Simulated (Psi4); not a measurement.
# CH6Si (methylsilane): HF/def2-TZVP

Aim: the vertical ionisation energy of CH6Si (methylsilane) at HF/def2-TZVP, from 2 runs. 

The results are computed with Psi4 1.11.

**Measured values to compare with.**

NIST CCCBDB quotes, for the gas: dipole moment 0.74 D.

How close the calculation comes is told below.

## Step 1: The system as given

CH6Si has 8 atoms, charge 0, and is taken as a singlet. SMILES: `C[SiH3]`. The coordinates come from a PBE0-D4/def2-TZVP relaxation.

Bond lengths: C1–Si2 1.871 Å, C1–H3 1.092 Å, C1–H4 1.092 Å, C1–H5 1.092 Å, Si2–H6 1.488 Å, Si2–H7 1.488 Å, Si2–H8 1.488 Å. Some angles: C1–Si2–H6 110.7°, C1–Si2–H7 110.7°, C1–Si2–H8 110.7°, Si2–C1–H3 110.8°, Si2–C1–H4 110.8°, Si2–C1–H5 110.8°, H6–Si2–H7 108.2°, H6–Si2–H8 108.2°, H7–Si2–H8 108.2°, H3–C1–H4 108.1°.

## Step 2: Energy and gradient at HF/def2-TZVP

Input file calc.inp:

```
memory 1600 MB

molecule {
  C
  Si 1 r2
  H 1 r3 2 a3
  H 1 r4 3 a4 2 d4
  H 1 r5 3 a5 4 d5
  H 2 r6 1 a6 3 d6
  H 2 r7 6 a7 1 d7
  H 2 r8 6 a8 7 d8

  r2 = 1.870687
  r3 = 1.092228
  a3 = 110.80189
  r4 = 1.092235
  a4 = 108.10966
  d4 = 121.59509
  r5 = 1.092237
  a5 = 108.10933
  d5 = 116.80952
  r6 = 1.488108
  a6 = 110.7078
  d6 = -59.98094
  r7 = 1.488112
  a7 = 108.20723
  d7 = 121.48456
  r8 = 1.488111
  a8 = 108.20759
  d8 = 117.03026
  symmetry c1
}

set {
  basis def2-TZVP
  reference rhf
  puream true
  e_convergence 1e-09
  d_convergence 1e-08
  scf_type pk
}

energy_value, wavefunction = gradient("scf", return_wfn=True)
oeprop(wavefunction, "QUADRUPOLE", "DIPOLE", "LOWDIN_CHARGES", title="SCF")
print_variables()
```

Command:

```bash
$ psi4 -n 1 calc.inp calc.out
```

calc.out:

```text
[...]
  Running in c1 symmetry.
[...]
  Nuclear repulsion =   62.848665669707536
[...]
  Multiplicity = 1
[...]
  Nalpha       = 13
  Nbeta        = 13
[...]
    Number of basis functions: 104
[...]
   @RHF iter   1:  -330.23119301548479   -5.40356e-01   3.64509e-03 DIIS/ADIIS
[...]
   @RHF iter  10:  -330.31986844254442   -2.50111e-12   2.96710e-09 DIIS
[...]
    Orbital Energies [Eh]
    ---------------------
    Doubly Occupied:
       1A    -68.762070     2A    -11.209569     3A     -6.112565
       4A     -4.218861     5A     -4.218861     6A     -4.218574
       7A     -0.949940     8A     -0.696654     9A     -0.565449
      10A     -0.565447    11A     -0.467581    12A     -0.467580
      13A     -0.456741
[...]
  @RHF Final Energy:  -330.31986844254442
   => Energetics <=
    Nuclear Repulsion Energy =             62.8486656697075361
    One-Electron Energy =                -580.5172881863636576
    Two-Electron Energy =                 187.3487540741116675
    Total Energy =                       -330.3198684425444753
[...]
  -Total Gradient:
     Atom            X                  Y                   Z
    ------   -----------------  -----------------  -----------------
       1       -0.000001680944     0.000005197876     0.006561843811
       2        0.000000921579     0.000000774046    -0.006376030209
       3        0.000001055832     0.004732953851    -0.001408816066
       4       -0.004102820017    -0.002368181401    -0.001409129079
       5        0.004103186425    -0.002369640272    -0.001409960199
       6        0.002790914553     0.001612892355     0.001347476680
       7        0.000001858829    -0.003224913726     0.001347426936
       8       -0.002793436256     0.001610917272     0.001347188122
[...]
 Multipole Moments:
 ------------------------------------------------------------------------------------
     Multipole            Electronic (a.u.)      Nuclear  (a.u.)        Total (a.u.)
 ------------------------------------------------------------------------------------
 L = 1.  Multiply by 2.5417464519 to convert [e a0] to [Debye]
 Dipole X            :          0.0000103           -0.0000064            0.0000039
 Dipole Y            :          0.0000452           -0.0000389            0.0000064
 Dipole Z            :          1.1754582           -1.4753869           -0.2999287
 Magnitude           :                                                    0.2999287
 L = 2.  Multiply by 1.3450342976 to convert [e a0^2] to [Debye ang]
 Quadrupole XX       :        -33.3016743           15.9633716          -17.3383028
 Quadrupole XY       :          0.0000479           -0.0000383            0.0000097
[...]
```

It took 8.7 s on 1 thread of Intel Xeon Platinum 8375C at 2.90GHz (Ice Lake), shared host; peak memory 0.42 GiB.

## Step 3: The doublet cation

Input file ch6si.inp:

```
memory 1600 mb

molecule m {
  1 2
  C     -0.181500     0.239740    -0.940300
  Si     0.162420    -0.214550     0.841500
  H     -1.240470     0.112510    -1.175580
  H      0.395470    -0.391420    -1.619800
  H      0.086600     1.280720    -1.133860
  H     -0.624960     0.646220     1.765390
  H      1.605560    -0.040010     1.159870
  H     -0.203110    -1.633210     1.102780
  symmetry c1
  no_reorient
  no_com
}

set basis def2-TZVP
set reference uhf
set puream true
set e_convergence 1e-09
set d_convergence 1e-08
set scf_type pk
set maxiter 100

e_tot, wfn = gradient("hf", return_wfn=True)
oeprop(wfn, "LOWDIN_CHARGES", "QUADRUPOLE", "DIPOLE")
```

Command:

```bash
$ psi4 -i ch6si.inp -o ch6si.out -n 1
```

ch6si.out, shortened:

```text
[...]
  Running in c1 symmetry.
[...]
  Nuclear repulsion =   62.848655984179004
[...]
  Multiplicity = 2
[...]
  Nalpha       = 13
  Nbeta        = 12
[...]
    Number of basis functions: 104
[...]
   @UHF iter   1:  -329.78449779228333   -9.36616e-02   3.60868e-03 ADIIS/DIIS
[...]
   @UHF iter  21:  -329.89598419134762   -3.97904e-12   5.11634e-09 DIIS
[...]
   @S^2 Observed:                8.078312740E-01
[...]
  @UHF Final Energy:  -329.89598419134762
   => Energetics <=
    Nuclear Repulsion Energy =             62.8486559841790040
    One-Electron Energy =                -573.7106491487467110
    Two-Electron Energy =                 180.9660089732200845
    Total Energy =                       -329.8959841913476225
  UHF NO Occupations:
  HONO-2 :   11  A 1.9997430
  HONO-1 :   12  A 1.9712718
[...]
  -Total Gradient:
     Atom            X                  Y                   Z
    ------   -----------------  -----------------  -----------------
       1       -0.006402313550    -0.011685089356    -0.010295757039
       2        0.041525952047     0.064839312145     0.079498841608
       3       -0.002835157032     0.002257754409    -0.002113806349
       4        0.002229313531     0.000695877751    -0.003492251749
       5        0.001640240345     0.005105089743     0.000240038275
       6       -0.000789116286    -0.030062296919    -0.034061784858
       7       -0.031095982726    -0.020736635565    -0.025833239994
       8       -0.004272936329    -0.010414012206    -0.003942039893
[...]
 Multipole Moments:
 ------------------------------------------------------------------------------------
     Multipole            Electronic (a.u.)      Nuclear  (a.u.)        Total (a.u.)
 ------------------------------------------------------------------------------------
 L = 1.  Multiply by 2.5417464519 to convert [e a0] to [Debye]
 Dipole X            :         -1.8539012            2.2751736            0.4212724
 Dipole Y            :          3.1337047           -3.0055149            0.1281897
 Dipole Z            :        -10.3814003           11.7881116            1.4067112
 Magnitude           :                                                    1.4740215
 L = 2.  Multiply by 1.3450342976 to convert [e a0^2] to [Debye ang]
 Quadrupole XX       :        -29.6914867           18.8526889          -10.8387978
 Quadrupole XY       :          2.9964306           -3.8166342           -0.8202036
[...]
```

Run time: 9.9 s. Hardware: 1 thread of Intel Xeon Platinum 8375C at 2.90GHz (Ice Lake), shared host; peak memory 0.42 GiB.

## Step 4: Summary of results

Level: HF/def2-TZVP.

| quantity | value |
| --- | --- |
| singlet CH6Si: total energy | -330.31987 Eh |
| singlet CH6Si: dipole moment | 0.76 D |
| singlet CH6Si: HOMO energy | -12.43 eV |
| singlet CH6Si: LUMO energy | 3.22 eV |
| singlet CH6Si: HOMO–LUMO gap | 15.65 eV |
| singlet CH6Si: largest force on an atom | 0.337 eV/Å |
| doublet cation: total energy | -329.89598 Eh |
| doublet cation: HOMO energy (highest over α and β) | -18.26 eV |
| doublet cation: LUMO energy (lowest over α and β) | -10.36 eV |
| doublet cation: ⟨S²⟩ | 0.808 |
| doublet cation: largest force on an atom | 5.691 eV/Å |
| vertical ionisation energy (to the doublet cation) | 11.534 eV |

In words: Removing an electron at fixed nuclei costs 11.53 eV (1113 kJ/mol). The largest force (singlet CH6Si) is 0.34 eV/Å: the shape isn't a stationary point for this species at this level. The negative HOMO energy of the first species, 12.43 eV, lies 0.89 eV above that difference. At HF/def2-TZVP: Experiment gives 0.74 D for the dipole moment (NIST CCCBDB), so the computed value is 0.02 D (3 %) too high.
